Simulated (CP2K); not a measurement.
**N2 (nitrogen): Pade/SZV-MOLOPT-SR-GTH (core potential)**

What is the vertical ionisation energy of N2 (nitrogen) at Pade/SZV-MOLOPT-SR-GTH (core potential)? 

Program for the calculation: CP2K 2026.2.

1 further run of the same task is left out (set aside as unsound or not needed).

**The experiment to reproduce.**

NIST CCCBDB quotes, for the gas: vertical ionisation energy 15.58 eV.

The runs below are set against these values where they give the same quantity.

## (1) The structure to begin with

The species is N2 (2 atoms), meant as a singlet with charge 0. As SMILES, `N#N`. Geometry: relaxed at PBE0-D4/def2-TZVP.

Bond lengths: N1–N2 1.090 Å.

## (2) A single-point energy at Pade/SZV-MOLOPT-SR-GTH (core potential)

Input file run.inp:

```
&GLOBAL
  PROJECT run
  RUN_TYPE ENERGY
  PRINT_LEVEL MEDIUM
&END GLOBAL

&FORCE_EVAL
  METHOD Quickstep
  &DFT
    BASIS_SET_FILE_NAME BASIS_MOLOPT
    POTENTIAL_FILE_NAME GTH_POTENTIALS
    CHARGE 0
    MULTIPLICITY 1
    &QS
      METHOD GPW
      EPS_DEFAULT 1.0E-10
    &END QS
    ! plane-wave cutoff in Ry
    &MGRID
      CUTOFF 400
      REL_CUTOFF 50
      NGRIDS 4
    &END MGRID
    &POISSON
      PERIODIC NONE
      POISSON_SOLVER MULTIPOLE
    &END POISSON
    ! self-consistent field
    &SCF
      SCF_GUESS ATOMIC
      EPS_SCF 1.0E-06
      MAX_SCF 150
      ADDED_MOS 3
      &DIAGONALIZATION
        ALGORITHM STANDARD
      &END DIAGONALIZATION
      &MIXING
        METHOD BROYDEN_MIXING
        ALPHA 0.2
        NBUFFER 4
      &END MIXING
    &END SCF
    ! functional
    &XC
      &XC_FUNCTIONAL PADE
      &END XC_FUNCTIONAL
    &END XC
    &PRINT
      &MOMENTS
        PERIODIC F
        REFERENCE COM
        MAX_MOMENT 1
      &END MOMENTS
      &MO ON
        ENERGIES T
        OCCUPATION_NUMBERS T
        NDIGITS 6
        &EACH
          QS_SCF 0
        &END EACH
        ADD_LAST NUMERIC
      &END MO
      &HIRSHFELD OFF
      &END HIRSHFELD
    &END PRINT
  &END DFT
  &SUBSYS
    &CELL
      ABC [angstrom] 7.9 7.3 7.5
      PERIODIC NONE
    &END CELL
    &COORD
      N      4.415500     3.499700     3.989800
      N      3.484500     3.800300     3.510200
    &END COORD
    &KIND N
      BASIS_SET SZV-MOLOPT-SR-GTH-q5
      POTENTIAL GTH-PADE-q5
    &END KIND
  &END SUBSYS
&END FORCE_EVAL
```

Run with:

```console
$ OMP_NUM_THREADS=1 cp2k.psmp -i run.inp -o run.out
```

The log of the run (excerpt; [...] marks lines left out):

```text
CP2K| version string:                                       CP2K version 2026.2
[...]
 GLOBAL| Method name                                                        CP2K
[...]
 GLOBAL| Run type                                                         ENERGY
[...]
 DFT| Spin restricted Kohn-Sham (RKS) calculation                            RKS
 DFT| Multiplicity                                                             1
[...]
 DFT| Charge                                                                   0
[...]
 FUNCTIONAL| PADE:
 QS| Method:                                                                 GPW
[...]
 QS| Density cutoff [a.u.]:                                                200.0
[...]
 QS| Relative density cutoff [a.u.]:                                        25.0
[...]
                             - Atoms:                                          2
[...]
                             - Spherical basis functions:                      8
[...]
 Number of electrons:                                                         10
[...]
     1 NoMix/Diag. 0.20E+00    0.1     0.64101191       -19.5646343287 -1.96E+01
[...]
    17 Broy./Diag. 0.20E+00    0.2     0.00000045       -19.6690277188  7.92E-06
  *** SCF run converged in    17 steps ***
[...]
  Overlap energy of the core charge distribution:               0.00000581335795
  Self energy of the core charge distribution:                -48.77507830937204
  Core Hamiltonian energy:                                     13.80993868048613
  Hartree energy:                                              20.05232306698822
  Exchange-correlation energy:                                 -4.75621697025241
  Total energy:                                               -19.66902771879215
[...]
                     Mulliken Population Analysis
 #  Atom  Element  Kind  Atomic population                           Net charge
       1     N        1          5.000000                              0.000000
       2     N        1          5.000000                             -0.000000
 # Total charge                             10.000000                 -0.000000
[...]
  Dipole moment [Debye]
    X=  0.2670651E-11 Y=  0.1543582E-11 Z=  0.5074914E-11  Total=      0.0000000
 ENERGY| Total FORCE_EVAL ( QS ) energy [hartree]            -19.669027718792147
[...]
```

Run time: 4.8 s. Hardware: 1 thread of Intel Xeon 6975P-C (Granite Rapids), shared host; peak memory 0.61 GiB.

## (3) The doublet cation

Input file calc.inp:

```
&GLOBAL
    PROJECT calc
    RUN_TYPE ENERGY
    PRINT_LEVEL MEDIUM
&END GLOBAL

&FORCE_EVAL
    METHOD Quickstep
    &DFT
        BASIS_SET_FILE_NAME BASIS_MOLOPT
        POTENTIAL_FILE_NAME GTH_POTENTIALS
        CHARGE 1
        MULTIPLICITY 2
        UKS T
        # Quickstep
        &QS
            METHOD GPW
            EPS_DEFAULT 1.0E-10
        &END QS
        &MGRID
            CUTOFF 400
            REL_CUTOFF 50
            NGRIDS 4
        &END MGRID
        # isolated system
        &POISSON
            PERIODIC NONE
            POISSON_SOLVER MULTIPOLE
        &END POISSON
        &SCF
            SCF_GUESS ATOMIC
            EPS_SCF 1.0E-06
            MAX_SCF 50
            &OT ON
                MINIMIZER DIIS
                PRECONDITIONER FULL_SINGLE_INVERSE
            &END OT
            &OUTER_SCF
                EPS_SCF 1.0E-06
                MAX_SCF 8
            &END OUTER_SCF
        &END SCF
        &XC
            &XC_FUNCTIONAL PADE
            &END XC_FUNCTIONAL
        &END XC
        # extra output
        &PRINT
            &MOMENTS
                PERIODIC F
                REFERENCE COM
                MAX_MOMENT 1
            &END MOMENTS
            &MO_CUBES
                NLUMO 1
                NHOMO -1
                WRITE_CUBE F
            &END MO_CUBES
            &HIRSHFELD OFF
            &END HIRSHFELD
        &END PRINT
    &END DFT
    # structure
    &SUBSYS
        &CELL
            ABC [angstrom] 7.9 7.3 7.5
            PERIODIC NONE
        &END CELL
        &COORD
            N      0.465500    -0.150300     0.239800
            N     -0.465500     0.150300    -0.239800
        &END COORD
        &TOPOLOGY
            &CENTER_COORDINATES
            &END CENTER_COORDINATES
        &END TOPOLOGY
        &KIND N
            BASIS_SET SZV-MOLOPT-SR-GTH-q5
            POTENTIAL GTH-PADE-q5
        &END KIND
    &END SUBSYS
&END FORCE_EVAL
```

Run with:

```console
$ OMP_NUM_THREADS=1 cp2k.psmp -i calc.inp > calc.out 2>&1
```

The log of the run (excerpt; [...] marks lines left out):

```text
CP2K| version string:                                       CP2K version 2026.2
[...]
 GLOBAL| Method name                                                        CP2K
[...]
 GLOBAL| Run type                                                         ENERGY
[...]
 DFT| Spin unrestricted (spin-polarized) Kohn-Sham calculation               UKS
 DFT| Multiplicity                                                             2
[...]
 DFT| Charge                                                                   1
[...]
 FUNCTIONAL| PADE:
 QS| Method:                                                                 GPW
[...]
 QS| Density cutoff [a.u.]:                                                200.0
[...]
 QS| Relative density cutoff [a.u.]:                                        25.0
[...]
                             - Atoms:                                          2
[...]
                             - Spherical basis functions:                      8
[...]
 Number of electrons:                                                          5
[...]
     1 OT DIIS     0.80E-01    0.3     0.34044156       -18.4671525260 -1.85E+01
[...]
    31 OT DIIS     0.80E-01    0.3     0.00000085       -19.0659507399 -2.79E-11
  *** SCF run converged in    31 steps ***
[...]
  Overlap energy of the core charge distribution:               0.00000581335795
  Self energy of the core charge distribution:                -48.77507830937204
  Core Hamiltonian energy:                                     12.17757576616497
  Hartree energy:                                              21.67947557838458
  Exchange-correlation energy:                                 -4.14792958839879
  Total energy:                                               -19.06595073986334
[...]
                     Mulliken Population Analysis
 #  Atom  Element  Kind  Atomic population (alpha,beta) Net charge  Spin moment
       1     N        1         2.499991     2.000010     0.499999     0.499981
       2     N        1         2.500009     1.999990     0.500001     0.500019
 # Total charge and spin        5.000000     4.000000     1.000000     1.000000
[...]
  Dipole moment [Debye]
    X= -0.9894620E-05 Y=  0.1619655E-06 Z=  0.6156751E-06  Total=      0.0000099
[...]
 HOMO - LUMO gap [eV] :    3.021525
 ENERGY| Total FORCE_EVAL ( QS ) energy [hartree]            -19.065950739863339
[...]
```

Run time: 12 s. Hardware: 1 thread of Intel Xeon 6975P-C (Granite Rapids), shared host; peak memory 0.48 GiB.

## (4) Results

At Pade/SZV-MOLOPT-SR-GTH (core potential):

```
                                          quantity         value
                          singlet N2: total energy  -19.66903 Eh
                         singlet N2: dipole moment        0.00 D
                           singlet N2: HOMO energy      -9.53 eV
                           singlet N2: LUMO energy      -2.54 eV
                         singlet N2: HOMO–LUMO gap       6.98 eV
                      doublet cation: total energy  -19.06595 Eh
doublet cation: HOMO energy (highest over α and β)     -25.17 eV
 doublet cation: LUMO energy (lowest over α and β)     -23.15 eV
                              doublet cation: ⟨S²⟩         0.751
vertical ionisation energy (to the doublet cation)     16.411 eV
```

The vertical ionisation energy comes to 16.41 eV (1583 kJ/mol). −ε(HOMO) before ionisation, 9.53 eV, is 6.88 eV below this ionisation energy. The measured vertical value is 15.58 eV (NIST CCCBDB): this level is 0.83 eV (5 %) too high. In a minimal basis such a difference can be off by several eV, whatever the method.
